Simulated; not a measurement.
Cubic perovskite BaSnO3 was calculated with HSE06 (plane waves, PAW).

Settings: plane-wave cutoff 460 eV, 6×6×6 k mesh, Fermi–Dirac smearing 0.01 eV, scalar-relativistic PAW data made under PBE.

Equation-of-state points:

```tsv
V (Å³/atom)	E − E_lowest (meV/atom)
13.255	21.94
13.604	5.86
13.953	0.00
14.273	2.41
14.651	13.63
```

### Question
What bulk modulus B0 and pressure derivative B′ does a third-order Birch–Murnaghan fit give?

### Answer
V0 = 14.002 Å³/atom, B0 = 160 GPa, B′ = 4.7 (fit to the energies at full precision).

Measured, for comparison: equilibrium volume per atom 13.95 Å³/atom (temperature not stated, not corrected to a static lattice; as tabulated in Lee et al. (2017), arXiv:1707.09778). Computed less measured: equilibrium volume per atom +0.4 %.

Note: the relaxation could not lower the start's symmetry, so the cell can be a saddle point above a distorted one.

Spin–orbit coupling is not included.

Computed values are for the static lattice.

It cost roughly 21 core-minutes of CPU time.
